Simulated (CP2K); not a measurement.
# CH2N2 (cyanamide): HF/3-21G

What is the vertical singlet–triplet gap of CH2N2 (cyanamide) at HF/3-21G? 

Program for the calculation: CP2K 2026.2.

4 further runs of the same task are left out: 3 that didn't finish, 1 set aside as unsound or not needed.

**The experiment to reproduce.**

From NIST CCCBDB, for the gas: dipole moment 4.32 D.

How close the calculation comes is told below.

**1. The structure to begin with**

CH2N2: 5 atoms, total charge 0, spin state singlet. As SMILES, `N#CN`. Geometry: relaxed at PBE0-D4/def2-TZVP.

Bond lengths: N1–C2 1.154 Å, C2–N3 1.335 Å, N3–H4 1.009 Å, N3–H5 1.009 Å. Angles: N1–C2–N3 177.4°, C2–N3–H4 115.2°, C2–N3–H5 115.2°, H4–N3–H5 113.6°.

**2. The energy at HF/3-21G**

gas.inp reads:

```
&FORCE_EVAL
 METHOD QUICKSTEP
 &DFT
  BASIS_SET_FILE_NAME ./3_21g.basis
  POTENTIAL_FILE_NAME POTENTIAL
  &QS
   METHOD GAPW
   EPS_DEFAULT 1.0E-10
  &END QS
  &MGRID
   CUTOFF 280
   REL_CUTOFF 50
   NGRIDS 4
  &END MGRID
  &POISSON
   PERIODIC NONE
   POISSON_SOLVER MULTIPOLE
  &END POISSON
  &SCF
   SCF_GUESS ATOMIC
   EPS_SCF 1.0E-07
   MAX_SCF 80
   ADDED_MOS 3
   &DIAGONALIZATION
    ALGORITHM STANDARD
   &END DIAGONALIZATION
   &MIXING
    METHOD DIRECT_P_MIXING
    ALPHA 0.4
   &END MIXING
  &END SCF
  &XC
   &XC_FUNCTIONAL NONE
   &END XC_FUNCTIONAL
   &HF
    FRACTION 1
    &SCREENING
     EPS_SCHWARZ 1.0E-10
    &END SCREENING
    &MEMORY
     MAX_MEMORY 1050
    &END MEMORY
   &END HF
  &END XC
  &PRINT
   &MOMENTS
    PERIODIC F
    REFERENCE COM
    MAX_MOMENT 1
   &END MOMENTS
   &MO ON
    ENERGIES T
    OCCUPATION_NUMBERS T
    NDIGITS 6
    &EACH
     QS_SCF 0
    &END EACH
    ADD_LAST NUMERIC
   &END MO
   &LOWDIN ON
   &END LOWDIN
   &HIRSHFELD OFF
   &END HIRSHFELD
  &END PRINT
 &END DFT
 &SUBSYS
  &CELL
   ABC 8.3 9.5 9.3
   PERIODIC NONE
  &END CELL
  &COORD
   N      0.447810    -1.270520     1.345510
   C      0.216740    -0.523780     0.496350
   N     -0.007960     0.313840    -0.518670
   H     -0.900000     0.205110    -0.976640
   H      0.243420     1.275350    -0.346570
  &END COORD
  &TOPOLOGY
   &CENTER_COORDINATES
   &END CENTER_COORDINATES
  &END TOPOLOGY
  &KIND N
   BASIS_SET 3-21G
   POTENTIAL ALL
   LEBEDEV_GRID 194
   RADIAL_GRID 100
  &END KIND
  &KIND C
   BASIS_SET 3-21G
   POTENTIAL ALL
   LEBEDEV_GRID 194
   RADIAL_GRID 100
  &END KIND
  &KIND H
   BASIS_SET 3-21G
   POTENTIAL ALL
   LEBEDEV_GRID 194
   RADIAL_GRID 100
  &END KIND
 &END SUBSYS
&END FORCE_EVAL

&GLOBAL
 PROJECT gas
 RUN_TYPE ENERGY
 PRINT_LEVEL MEDIUM
&END GLOBAL
```

Started as:

```
$ OMP_NUM_THREADS=1 cp2k.psmp -i gas.inp > gas.out 2>&1
```

Standard output:

```text
CP2K| version string:                                       CP2K version 2026.2
 CP2K| Input file name                                                   gas.inp

 GLOBAL| Basis set file name                                       ./3_21g.basis
 GLOBAL| Potential file name                                           POTENTIAL
 GLOBAL| Coordinate file name                                      __STD_INPUT__
 GLOBAL| Method name                                                        CP2K
 GLOBAL| Project name                                                        gas
 GLOBAL| Run type                                                         ENERGY
 GLOBAL| FFT library                                                       FFTW3
 GLOBAL| Diagonalization library                                       ScaLAPACK
 GLOBAL| Global print level                                               MEDIUM
 GLOBAL| Total number of message passing processes                             1
 GLOBAL| Number of threads for this process                                    1
 GLOBAL| CPU model name                                                  UNKNOWN

 CELL| Volume [angstrom^3]:                                           733.305000
 CELL| Vector a [angstrom]:       8.300     0.000     0.000   |a| =     8.300000
 CELL| Vector b [angstrom]:       0.000     9.500     0.000   |b| =     9.500000
 CELL| Vector c [angstrom]:       0.000     0.000     9.300   |c| =     9.300000
 CELL| Angle (b,c), alpha [degree]:                                    90.000000
 CELL| Angle (a,c), beta  [degree]:                                    90.000000
 CELL| Angle (a,b), gamma [degree]:                                    90.000000
 CELL| Numerically orthorhombic:                                             YES
 CELL| Periodicity                                                          NONE

 GENERATE|  Preliminary Number of Bonds generated:                             0
 GENERATE|  Achieved consistency in connectivity generation.

 PW_GRID| Information for grid number                                          1
 PW_GRID| Cutoff [a.u.]                                                     35.3
 PW_GRID| spherical cutoff:                                                   NO
 PW_GRID|   Bounds   1              0      49                Points:          50
 PW_GRID|   Bounds   2              0      49                Points:          50
 PW_GRID|   Bounds   3              0      49                Points:          50
 PW_GRID| Volume element (a.u.^3)  0.3959E-01     Volume (a.u.^3)      4948.5875
 PW_GRID| Grid span                                                    HALFSPACE

 DFT| Spin restricted Kohn-Sham (RKS) calculation                            RKS
 DFT| Multiplicity                                                             1
 DFT| Number of spin states                                                    1
 DFT| Charge                                                                   0
 DFT| Self-interaction correction (SIC)                                       NO
 DFT| Cutoffs: density                                              1.000000E-10
 DFT|          gradient                                             1.000000E-10
 DFT|          tau                                                  1.000000E-10
 DFT|          cutoff_smoothing_range                               0.000000E+00
 DFT| XC density smoothing                                                  NONE
 DFT| XC derivatives                                                          PW

 FUNCTIONAL| NO EXCHANGE-CORRELATION FUNCTIONAL USED.

[... 203 lines left out ...]
  Step     Update method      Time    Convergence         Total energy    Change
[... 1 line left out ...]
  Decoupling Energy:                                               0.0000034242
[... 2 lines left out ...]
  Decoupling Energy:                                               0.0005180929
[... 1 line left out ...]
  Decoupling Energy:                                               0.0008550684
[... 1 line left out ...]
  Decoupling Energy:                                               0.0010116790
[... 1 line left out ...]
  Decoupling Energy:                                               0.0010756520
[... 1 line left out ...]
  Decoupling Energy:                                               0.0010930921
[... 1 line left out ...]
  Decoupling Energy:                                               0.0010892872
[... 1 line left out ...]
  Decoupling Energy:                                               0.0010773909
[... 1 line left out ...]
  Decoupling Energy:                                               0.0010052179
[... 1 line left out ...]
  Decoupling Energy:                                               0.0010051490
[... 1 line left out ...]
  Decoupling Energy:                                               0.0010064777
[... 1 line left out ...]
  Decoupling Energy:                                               0.0010051689
[... 1 line left out ...]
  Decoupling Energy:                                               0.0010052433
[... 1 line left out ...]
  Decoupling Energy:                                               0.0010056615
[... 1 line left out ...]
  Decoupling Energy:                                               0.0010054216
[... 1 line left out ...]
  Decoupling Energy:                                               0.0010055640
[... 1 line left out ...]
  Decoupling Energy:                                               0.0010055410
[... 1 line left out ...]
  Decoupling Energy:                                               0.0010055412
[... 1 line left out ...]
  Decoupling Energy:                                               0.0010055425
[... 1 line left out ...]
  Decoupling Energy:                                               0.0010055409
[... 1 line left out ...]
  Decoupling Energy:                                               0.0010055420
[... 1 line left out ...]
  Decoupling Energy:                                               0.0010055417
[... 2 lines left out ...]
  *** SCF run converged in    22 steps ***

  Electronic density on regular grids:        -15.7957919286        6.2042080714
  Core density on regular grids:                2.0000000004      -19.9999999996
  Hard and soft densities (Lebedev):          -26.8694058256      -20.6651641057
  Total Rho_soft + Rho1_hard - Rho1_soft      -22.0000336486
  Total charge density (r-space):             -20.0000336482
  Total Rho_soft + Rho0_soft (g-space):        -0.0000336963

  Overlap energy of the core charge distribution:               0.00002942131282
  Self energy of the core charge distribution:               -127.53284802315918
  Core Hamiltonian energy:                                    -20.64252991476386
  Hartree energy:                                              44.89470062217273
  Exchange-correlation energy:                                  0.00000000000000
  Hartree-Fock Exchange energy:                               -19.00076589956477

  GAPW| Exc from hard and soft atomic rho1:                     0.00000000000000
  GAPW| local Eh = 1 center integrals:                        -24.79963169602881

  Total energy:                                              -147.08104549003110

 MO| EIGENVALUES AND OCCUPATION NUMBERS
 MO|
 MO|  Index      Eigenvalue [a.u.]        Eigenvalue [eV]             Occupation
 MO|      1             -15.545314            -423.009515               2.000000
 MO|      2             -15.492695            -421.577663               2.000000
 MO|      3             -11.253301            -306.217903               2.000000
[... 10 lines of this table left out ...]
 MO|     14               0.276373               7.520496               0.000000
 MO| Sum:                                                              22.000000
 MO| E(Fermi):           -0.401836 a.u.        -10.934515 eV
 MO| Band gap:            0.622471 a.u.         16.938288 eV

 !-----------------------------------------------------------------------------!
                     Mulliken Population Analysis

 #  Atom  Element  Kind  Atomic population                           Net charge
       1     N        1          7.474536                             -0.474536
       2     C        2          5.357717                              0.642283
       3     N        1          7.900655                             -0.900655
       4     H        3          0.633580                              0.366420
       5     H        3          0.633512                              0.366488
 # Total charge                             22.000000                 -0.000000

 !-----------------------------------------------------------------------------!

 LOWDIN POPULATION ANALYSIS

 #  Atom  Element  Kind  Atomic population                           Net charge
       1     N        1          7.124289                             -0.124289
       2     C        2          5.987552                              0.012448
       3     N        1          7.346255                             -0.346255
       4     H        3          0.770960                              0.229040
       5     H        3          0.770945                              0.229055
 # Total charge                             22.000000                  0.000000

 ELECTRIC/MAGNETIC MOMENTS
  Reference Point [Bohr]              8.63382294      8.15359224      9.16730487
  Charges
    Electronic=    -22.00000000    Core=    22.00000000    Total=    -0.00000000
  Dipoles are based on the traditional operator.
  Dipole moment [Debye]
    X= -0.1871164E+01 Y=  0.3388301E+01 Z= -0.2359926E+01  Total=      4.5333309

 ENERGY| Total FORCE_EVAL ( QS ) energy [hartree]           -147.081045490031102

 MEMORY| Estimated peak process memory [MiB]                                 433

 -------------------------------------------------------------------------------
 ----                             MULTIGRID INFO                            ----
 -------------------------------------------------------------------------------
 count for grid        1:           1521          cutoff [a.u.]          140.00
 count for grid        2:            292          cutoff [a.u.]           46.67
 count for grid        3:            123          cutoff [a.u.]           15.56
 count for grid        4:             12          cutoff [a.u.]            5.19
 total gridlevel count  :           1948

 -------------------------------------------------------------------------------
 -                                                                             -
 -                                T I M I N G                                  -
 -                                                                             -
 -------------------------------------------------------------------------------
 SUBROUTINE                       CALLS  ASD         SELF TIME        TOTAL TIME
                                MAXIMUM       AVERAGE  MAXIMUM  AVERAGE  MAXIMUM
 CP2K                                 1  1.0    0.010    0.010    4.493    4.493
 qs_energies                          1  2.0    0.000    0.000    4.240    4.240
 scf_env_do_scf                       1  3.0    0.000    0.000    4.095    4.095
 scf_env_do_scf_inner_loop           22  4.0    0.002    0.002    4.095    4.095
 fft_wrap_pw1pw2                    248  9.3    0.003    0.003    2.969    2.969
 qs_ks_update_qs_env                 22  5.0    0.000    0.000    2.774    2.774
 rebuild_ks_matrix                   22  6.0    0.000    0.000    2.773    2.773
 qs_ks_build_kohn_sham_matrix        22  7.0    0.003    0.003    2.773    2.773
 fft_wrap_pw1pw2_140                113 10.2    0.031    0.031    2.748    2.748
 fft3d_s                            249 11.3    1.752    1.752    1.758    1.758
 qs_rho_update_rho_low               23  5.0    0.000    0.000    1.373    1.373
 calculate_rho_elec                  23  6.0    0.060    0.060    1.369    1.369
 density_rs2pw                       23  7.0    0.001    0.001    1.257    1.257
 pw_gather_s                        137 10.8    0.939    0.939    0.939    0.939
 sum_up_and_integrate                22  8.0    0.000    0.000    0.811    0.811
 -------------------------------------------------------------------------------

 -------------------------------------------------------------------------------
```

Wall time 4.8 s (1 thread of Arm Neoverse V1, shared host); peak memory 0.42 GiB.

(Part 1 of 2 ends here.)
